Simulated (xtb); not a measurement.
xtb input (GFN-FF):

```bash
xtb mol.xyz --gfnff --opt tight --chrg 0 --uhf 1
```
mol.xyz:
```
5

C     -0.01391223     1.10555582     0.01242075
S      0.00131840    -0.69162862    -0.00793970
H      1.03361851     1.42417014     0.04011488
H     -0.50619286     1.49393861     0.90330915
H     -0.46504668     1.51461421    -0.89091335
```

Output:

```
-----------------------------------------------------------
     |                   =====================                   |
     |                           x T B                           |
     |                   =====================                   |
     |                         S. Grimme                         |
     |          Mulliken Center for Theoretical Chemistry        |
     |                    University of Bonn                     |
      -----------------------------------------------------------

   xtb is free software: you can redistribute it and/or modify it under
   the terms of the GNU Lesser General Public License as published by
   the Free Software Foundation, either version 3 of the License, or
   (at your option) any later version.

   xtb is distributed in the hope that it will be useful,
   but WITHOUT ANY WARRANTY; without even the implied warranty of
   MERCHANTABILITY or FITNESS FOR A PARTICULAR PURPOSE.  See the
   GNU Lesser General Public License for more details.

   Cite this work as:
   * C. Bannwarth, E. Caldeweyher, S. Ehlert, A. Hansen, P. Pracht,
     J. Seibert, S. Spicher, S. Grimme, WIREs Comput. Mol. Sci., 2020, 11,
     e01493. DOI: 10.1002/wcms.1493

   for GFN2-xTB:
   * C. Bannwarth, S. Ehlert and S. Grimme., J. Chem. Theory Comput., 2019,
     15, 1652-1671. DOI: 10.1021/acs.jctc.8b01176
   for GFN1-xTB:
   * S. Grimme, C. Bannwarth, P. Shushkov, J. Chem. Theory Comput., 2017,
     13, 1989-2009. DOI: 10.1021/acs.jctc.7b00118
   for GFN0-xTB:
   * P. Pracht, E. Caldeweyher, S. Ehlert, S. Grimme, ChemRxiv, 2019, preprint.
     DOI: 10.26434/chemrxiv.8326202.v1
   for GFN-FF:
   * S. Spicher and S. Grimme, Angew. Chem. Int. Ed., 2020, 59, 15665-15673.
     DOI: 10.1002/anie.202004239

   for ALPB and GBSA implicit solvation:
   * S. Ehlert, M. Stahn, S. Spicher, S. Grimme, J. Chem. Theory Comput.,
     2021, 17, 4250-4261. DOI: 10.1021/acs.jctc.1c00471

   for ddCOSMO and CPCM-X implicit solvation:
   * M. Stahn, S. Ehlert, S. Grimme, J. Phys. Chem. A,
     2023, XX, XXXX-XXXX. DOI: 10.1021/acs.jpca.3c04382

   for DFT-D4:
   * E. Caldeweyher, C. Bannwarth and S. Grimme, J. Chem. Phys., 2017,
     147, 034112. DOI: 10.1063/1.4993215
   * E. Caldeweyher, S. Ehlert, A. Hansen, H. Neugebauer, S. Spicher,
     C. Bannwarth and S. Grimme, J. Chem. Phys., 2019, 150, 154122.
     DOI: 10.1063/1.5090222
   * E. Caldeweyher, J.-M. Mewes, S. Ehlert and S. Grimme, Phys. Chem. Chem. Phys.
     2020, 22, 8499-8512. DOI: 10.1039/D0CP00502A

   for sTDA-xTB:
   * S. Grimme and C. Bannwarth, J. Chem. Phys., 2016, 145, 054103.
     DOI: 10.1063/1.4959605

   in the mass-spec context:
   * V. Asgeirsson, C. Bauer and S. Grimme, Chem. Sci., 2017, 8, 4879.
[...]
------------------------------------------------------------------------
 total energy gain   :        -0.0026499 Eh       -1.6628 kcal/mol
 total RMSD          :         0.0784001 a0        0.0415 Å
 total power (kW/mol):        -1.1595444 (step)-5324.0827 (real)
------------------------------------------------------------------------

 ANCopt (total)                0 d,  0 h,  0 min,  0.001 sec
 optimizer setup                ...        0 min,  0.000 sec (  8.676%)
 model hessian                  ...        0 min,  0.000 sec (  9.213%)
 ANC generation                 ...        0 min,  0.000 sec (  9.749%)
 coordinate transformation      ...        0 min,  0.000 sec (  1.968%)
 single point calculation       ...        0 min,  0.000 sec ( 21.796%)
 optimization log               ...        0 min,  0.000 sec ( 13.831%)
 hessian update                 ...        0 min,  0.000 sec (  0.903%)
 rational function              ...        0 min,  0.000 sec ( 15.383%)

================
 final structure:
================
5
 xtb: 6.7.1 (edcfbbe)
C            0.01245796449813        1.08466926946176        0.01278480266894
S           -0.02497412386775       -0.62648466789289       -0.00779197515583
H            1.04081065805682        1.44047396723866        0.04046769050990
H           -0.50951978749746        1.46381275517220        0.88944697022010
H           -0.46898957118974        1.48417883602028       -0.87791575824312

 Bond Distances (Angstroems)
 ---------------------------
C1-S2=1.7117         C1-H3=1.0885         C1-H4=1.0885         C1-H5=1.0885         S2-C1=1.7117         H3-C1=1.0885
H4-C1=1.0885         H5-C1=1.0885
 C  H  Rav=1.0885 sigma=0.0000  Rmin=1.0885  Rmax=1.0885     3
 S  C  Rav=1.7117 sigma=0.0000  Rmin=1.7117  Rmax=1.7117     1

 selected bond angles (degree)
 --------------------
H3-C1-S2=110.35                H4-C1-S2=110.33                H4-C1-H3=108.58                H5-C1-S2=110.33
H5-C1-H3=108.58                H5-C1-H4=108.61

 selected dihedral angles (degree)
 ---------------------------------

           -------------------------------------------------
          |                Final Singlepoint                |
           -------------------------------------------------
         :::::::::::::::::::::::::::::::::::::::::::::::::::::
         ::                     SUMMARY                     ::
         :::::::::::::::::::::::::::::::::::::::::::::::::::::
         :: total energy              -0.590317039062 Eh    ::
         :: gradient norm              0.000091474601 Eh/a0 ::
         ::.................................................::
         :: bond energy               -0.611178917605 Eh    ::
         :: angle energy               0.000032530569 Eh    ::
         :: torsion energy             0.000000000000 Eh    ::
         :: repulsion energy           0.026305223443 Eh    ::
         :: electrostat energy        -0.004220347597 Eh    ::
         :: dispersion energy         -0.001255527872 Eh    ::
         :: HB energy                  0.000000000000 Eh    ::
         :: XB energy                  0.000000000000 Eh    ::
         :: bonded atm energy          0.000000000000 Eh    ::
         :: external energy            0.000000000000 Eh    ::
         :: add. restraining           0.000000000000 Eh    ::
         :: total charge               0.000000000000 e     ::
         :::::::::::::::::::::::::::::::::::::::::::::::::::::

           -------------------------------------------------
          |                Property Printout                |
           -------------------------------------------------

molecular dipole:
                 x           y           z       tot (Debye)
 q only:        0.010       0.454       0.005       1.154
           -------------------------------------------------
          |                Geometry Summary                 |
           -------------------------------------------------

      molecular mass/u    :       47.0993456
   center of mass at/Å    :       -0.0124920      -0.0559903      -0.0009317
  moments of inertia/u·Å² :        0.3149916E+01   0.3463376E+02   0.3463430E+02
rotational constants/cm⁻¹ :        0.5351773E+01   0.4867398E+00   0.4867323E+00

 * 4 selected distances

     #   Z          #   Z                                           value/Å
     1   6 C        2  16 S                                       1.7116872 (max)
     1   6 C        3   1 H                                       1.0885186
     1   6 C        4   1 H                                       1.0884610 (min)
     1   6 C        5   1 H                                       1.0884610

 * 2 distinct bonds (by element types)

   Z      Z             #   av. dist./Å        max./Å        min./Å
   1 H    6 C           3     1.0884802     1.0885186     1.0884610
   6 C   16 S           1     1.7116872     1.7116872     1.7116872

optimized geometry written to: xtbopt.xyz

           -------------------------------------------------
          | TOTAL ENERGY               -0.590317039062 Eh   |
          | GRADIENT NORM               0.000091474601 Eh/α |
           -------------------------------------------------
########################################################################
[WARNING] Runtime exception occurred
-1- gfnff_setup: Could not read topology file.
########################################################################

------------------------------------------------------------------------
Note: The following floating-point exceptions are signalling: IEEE_UNDERFLOW_FLAG IEEE_DENORMAL
normal termination of xtb
------------------------------------------------------------------------
 total:
 SCF:
 ANC optimizer:
```
